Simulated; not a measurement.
**Al2P (quartet): inputs that go wrong**

3 inputs are run for Al2P (quartet) as typed; the log has to tell whether the result can be used and what must change.

Program: an electronic-structure code, Gaussian basis. Level of theory: the settings change from run to run. These are calculated values, not measurements.

27 further runs of the same task are left out: 6 for a known fault of the program, 7 that didn't finish, 14 set aside as unsound or not needed. Runs told in other sessions of the task aren't counted.

## 1. The system

The geometry is a PBE0/def2-TZVP stationary point (not a proven minimum) of the parent state, kept for this charge and spin.

3 atoms, charge 0, spin multiplicity 4.

Atoms are counted from 1 here; the program's logs count them from 0.

Bond lengths: Al1–P2 2.200 Å, P2–Al3 2.200 Å. Angles: Al1–P2–Al3 180.0°.

## 2. Attempt 1

in.yaml

```yaml
crystal:
  periodic: [false, false, false]
  atoms:
    - {symbol: Al, position_ang: [0.000000, 0.000000, 2.199700]}
    - {symbol: P, position_ang: [0.000000, 0.000000, 0.000000]}
    - {symbol: Al, position_ang: [0.000000, 0.000000, -2.199700]}
basis:
  gaussian: {orbitals: cc-pVDZ}
magnetization: {spin_polarized: false, initial_magnetization: 3}
correlation: {method: sc_nevpt2, electrons: outside_noble_gas, active_space: {window: {electrons: 5, orbitals: 4}}}
output: {forces: true}
```

The run is started by

```console
$ dft run in.yaml --threads 1 --pin off --events-out ev --progress --plain --max-ram 2393MiB
```

The log of the run:

```text
Functional definition: HF
  name "HF"
  cite "Fock, Z. Phys. 61, 126 (1930) doi:10.1007/BF01340294"
  parent pbe
  exchange = exact_x
  correlation = 0
556 factors; integrals over basis functions are off by at most 7.0e-4 eV
mean field evaluation 1: about -22433.6717 eV, gradient 5.8e0 eV
mean field evaluation 2: about -22433.8221 eV, gradient 6.0e0 eV
mean field evaluation 4: about -22434.1555 eV, gradient 1.1e0 eV
mean field evaluation 8: about -22434.1694 eV, gradient 4.4e-3 eV
mean field evaluation 16: about -22434.1694 eV, gradient 3.4e-4 eV
mean field evaluation 32: about -22434.2069 eV, gradient 3.2e-1 eV
mean field evaluation 64: about -22434.1694 eV, gradient 5.6e-4 eV
mean field evaluation 96: about -22434.4144 eV, gradient 1.4e-3 eV
mean field evaluation 128: about -22434.2382 eV, gradient 1.7e-1 eV
mean field evaluation 160: about -22435.1403 eV, gradient 1.5e-1 eV
mean field evaluation 192: about -22435.1354 eV, gradient 5.5e-1 eV
mean field evaluation 224: about -22434.4677 eV, gradient 3.2e0 eV
mean field evaluation 256: about -22435.1048 eV, gradient 2.3e-1 eV
mean field evaluation 288: about -22434.1671 eV, gradient 3.2e-1 eV
mean field evaluation 320: about -22434.4143 eV, gradient 1.2e-2 eV
mean field -22435.14099494 eV, -824.4762244792 hartree, gradient 3.0e-6 eV, S^2 3.750000; 19 other end points of the search recorded, 0 dependent functions left out
reference -22434.41438656 eV, -824.4495221137 hartree; 22, 19 occupied and 32, 35 virtual orbitals, 556 factors
state -22435.14099494 eV, -824.4762244792 hartree
state -22435.14099494 eV, -824.4762244792 hartree; corrected -22439.63062920 eV, -824.6412154952 hartree
state -22434.29488919 eV, -824.4451306665 hartree
state -22434.29488919 eV, -824.4451306665 hartree; corrected -22439.38029791 eV, -824.6320159901 hartree
state -22435.14099494 eV, -824.4762244792 hartree; corrected -22439.63062920 eV, -824.6412154952 hartree
WARN: 1 active orbitals are nearly empty or full. The corrections depend on them more than the energy does, and are more stable in an active space without them
the calculation of the forces begins
Error: an active orbital is full or empty, and SC-NEVPT2 has no forces then: leave it out of the active space
```

It took 14 s on 1 thread of Arm Neoverse V1, shared host.

Diagnosis: The run stopped with an error. It says: «an active orbital is full or empty, and SC-NEVPT2 has no forces then: leave it out of the active space». Cure: drop the forces, or choose an active space whose orbitals are all partly filled.

## 3. Attempt 2

in.yaml

```yaml
crystal:
  periodic: [false, false, false]
  atoms:
    - {symbol: Al, position_ang: [0.000000, 0.000000, 2.199700]}
    - {symbol: P, position_ang: [0.000000, 0.000000, 0.000000]}
    - {symbol: Al, position_ang: [0.000000, 0.000000, -2.199700]}
basis:
  gaussian: {orbitals: STO-3G}
magnetization: {spin_polarized: false, initial_magnetization: 3}
correlation: {active_space: {ras: {orbitals: [4, 3, 5], electrons: 11, max_holes: 3, max_particles: 3}, fixed_orbitals: true}}
scf: {lower_state_search: full}
multiplicity: 3
```

Launched as before.

The log of the run:

```text
Error: YAML parse error: error: line 12 column 1: unknown field `multiplicity`, expected one of crystal, accuracy, basis, kpoints, hamiltonian, magnetization, projection, total_charge, correlation, batch, efield, external_charges, scf, relax, neb, saddle, md, ramp, phonons, dielectric, real_time, elastic, magnetic_configurations, gw, evaluate, workflow, output, checkpoint, execution
  --> <input>:12:1
   |
10 | correlation: {active_space: {ras: {orbitals: [4, 3, 5], electrons…
11 | scf: {lower_state_search: full}
12 | multiplicity: 3
   | ^ unknown field `multiplicity`, expected one of crystal, accuracy, basis, kpoints, hamiltonian, magnetization, projection, total_charge, correlation, batch, efield, external_charges, scf, relax, neb, saddle, md, ramp, phonons, dielectric, real_time, elastic, magnetic_configurations, gw, evaluate, workflow, output, checkpoint, execution
```

Wall time 0.03 s (1 thread of Arm Neoverse V1, shared host).

**Diagnosis.** The run was refused. The input holds a key that the program doesn't read here. Fix: remove it or spell it as the reference does.

## 4. Attempt 3

in.yaml

```yaml
crystal:
  periodic: [false, false, false]
  atoms:
    - {symbol: Al, position_ang: [0.000000, 0.000000, 2.199700]}
    - {symbol: P, position_ang: [0.000000, 0.000000, 0.000000]}
    - {symbol: Al, position_ang: [0.000000, 0.000000, -2.199700]}
basis:
  gaussian: {orbitals: cc-pVDZ}
magnetization: {spin_polarized: true, initial_magnetization: 3}
correlation: {method: mp2, electrons: outside_noble_gas}
symmetry: c1
```

The command is unchanged.

The log of the run:

```text
Error: YAML parse error: error: line 11 column 1: unknown field `symmetry`, expected one of crystal, accuracy, basis, kpoints, hamiltonian, magnetization, projection, total_charge, correlation, batch, efield, external_charges, scf, relax, neb, saddle, md, ramp, phonons, dielectric, real_time, elastic, magnetic_configurations, gw, evaluate, workflow, output, checkpoint, execution
  --> <input>:11:1
   |
 9 | magnetization: {spin_polarized: true, initial_magnetization: 3}
10 | correlation: {method: mp2, electrons: outside_noble_gas}
11 | symmetry: c1
   | ^ unknown field `symmetry`, expected one of crystal, accuracy, basis, kpoints, hamiltonian, magnetization, projection, total_charge, correlation, batch, efield, external_charges, scf, relax, neb, saddle, md, ramp, phonons, dielectric, real_time, elastic, magnetic_configurations, gw, evaluate, workflow, output, checkpoint, execution
```

Wall time 0.03 s (1 thread of Arm Neoverse V1, shared host).

Diagnosis: The run was refused. The input holds a key that the program doesn't read here. Cure: remove it or spell it as the reference does.

## 5. How the runs ended

```tsv
attempt	level	ended	cause	time
1	NEVPT2(5,4)/cc-pVDZ	stopped by an error	an active orbital is full or empty, and SC-NEVPT2 has no forces then: leave it out of the active space	14 s
2	CISDT/STO-3G	refused	the input holds a key that the program doesn't read here	0.03 s
3	MP2 on UHF/cc-pVDZ	refused	the input holds a key that the program doesn't read here	0.03 s
```

1 stopped by an error, 2 refused.
